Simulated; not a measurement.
**P⁴⁺ in [Ne] 3s1: an all-electron calculation**

Aim: the levels, the sizes of the orbitals and the parts of the energy of the phosphorus ion P4+.

The numbers are computed with a radial shooting solver on a logarithmic mesh, Libxc functionals (non-relativistic Kohn-Sham, PBE, spin-polarised, spherical densities, point nucleus; open shells are filled with parallel spins first), except any that are marked as measured or tabulated.

**Measured values to compare with.**

NIST reports: ionisation energy of P⁴⁺ 65.0251 eV.

The results are compared with them further down.

## 1. The atom as given

| Property | Result |
| --- | --- |
| element | phosphorus (Z = 15) |
| charge | +4 |
| electrons | 11 |
| configuration | [Ne] 3s1 |

The outer shells:

P⁴⁺
```
[Ne] core
3s [↑ ]
```

In the logs a row gives level, spin channel, occupation and eigenvalue; Etot, Ekin, Encl (electron-nucleus), Eh (Hartree) and Exc are energies, all in hartree; err is the last residual, it the number of iterations.

## 2. The run

Input:

```text
Z 15
configuration [Ne] 3s1
relativity non-relativistic
functional pbe,pbe
spin polarised
nucleus point
```

Run with:

```sh
$ python run_ks.py task.json out
```

The same process makes all the runs of this session.

Standard output:

```text
1s      1   1.0000         -78.50970329
2s      1   1.0000          -8.42499483
2p      1   3.0000          -6.64782735
3s      1   1.0000          -2.18297072
1s      2   1.0000         -78.50123846
2s      2   1.0000          -8.40990842
2p      2   3.0000          -6.63321525
3s      2   0.0000          -2.06610262
Etot -337.00711830700465
Ekin 336.63346697751916
Encl -779.4763612761369
Eh 127.412101619026
Exc -21.576325627412952
err 6.125077323883319e-10
it 15
```

Residual by iteration: 6.8e+00, 4.1e+00, 2.2e-01, 1.9e-01, 2.2e-02, 1.2e-03, 3.1e-04, 8.0e-06, 4.3e-06, 2.2e-06, 8.9e-08, 8.5e-09, 4.4e-09, 6.1e-10, 6.1e-10.

## 3. Orbitals and density

Sizes of the orbitals, from the radial functions (bohr):

```
  level  occupation  energy (eV)     <r>  outermost maximum (interpolated)  90 % within  nodes
  1s up           1      -2136.4  0.1040                            0.0680        0.186      0
1s down           1      -2136.1  0.1040                            0.0680        0.186      0
  2s up           1      -229.26  0.5194                             0.420        0.815      1
2s down           1      -228.85  0.5187                             0.420        0.813      1
  2p up           3      -180.90  0.4821                             0.353        0.805      0
2p down           3      -180.50  0.4811                             0.353        0.802      0
  3s up           1      -59.402   1.597                              1.43         2.35      2
```

The radial density on a logarithmic grid:

```
r (bohr)  4πr²ρ (e/bohr)
 0.00376          0.3475
 0.00530          0.6602
 0.00754           1.248
  0.0107           2.293
  0.0153           4.049
  0.0215           6.680
  0.0306           10.30
  0.0435           14.21
  0.0618           16.82
  0.0872           16.36
   0.124           13.07
   0.176           10.76
   0.251           12.82
   0.354           15.75
   0.503           13.19
   0.715           6.273
    1.02           1.878
    1.45          0.9217
    2.04          0.4377
    2.90         0.06585
    4.12        0.001883
```

Electron localisation function: r (bohr), ELF and a bar.

```
  0.00334  1.00 ##############################
  0.00474  1.00 ##############################
  0.00674  1.00 ##############################
  0.00951  1.00 ##############################
   0.0135  1.00 ##############################
   0.0192  1.00 ##############################
   0.0273  1.00 ##############################
   0.0386  1.00 ##############################
   0.0549  0.99 ##############################
   0.0780  0.97 #############################
    0.111  0.72 ######################
    0.156  0.26 ########
    0.222  0.32 #########
    0.316  0.73 ######################
    0.450  0.87 ##########################
    0.634  0.81 ########################
    0.902  0.27 ########
     1.28  0.28 ########
     1.82  0.98 #############################
     2.57  1.00 ##############################
     3.66  1.00 ##############################
```

Slater integrals of the outer shells (eV):

```
integral  shells   value
      F0  3s, 3s  15.315
      F0  3s, 2p  20.171
      G1  3s, 2p   1.711
      F0  3s, 2s  19.983
      G0  3s, 2s   1.360
      F0  3s, 1s  22.310
      G0  3s, 1s   0.701
      F0  2p, 2p  51.837
      F2  2p, 2p  23.926
      F0  2p, 2s  49.224
```

X-ray form factor f at sin θ/λ (1/Å): 0.05: 10.90, 0.15: 10.22, 0.25: 9.20, 0.4: 7.65, 0.6: 5.79, 1: 3.09, 1.5: 1.74.

## 4. Summary of results

```
                        quantity                   value
                    total energy      -337.00712 hartree
exchange-correlation share of it                  6.40 %
                            −T/E                  0.9989
          highest occupied level       3s up, -59.402 eV
    most extended occupied level  3s up, <r> = 1.60 bohr
 radius at density 0.001 e/bohr³               2.75 bohr
    maxima of the radial density                       2
         ionisation energy, NIST        65.025 (exp.) eV
```

**Reading.** The radial density shows 2 maxima for 3 occupied principal shells; where shells overlap, one shows as a shoulder or not at all. −T/E = 0.9989, near the virial value of 1; the small rest is the kinetic share of correlation. The top level binds by 59.402 eV, 91 % of the NIST ionisation energy of 65.025 eV. 

Timing: the run behind this took 0.09 s of wall time on one thread (processor not recorded).
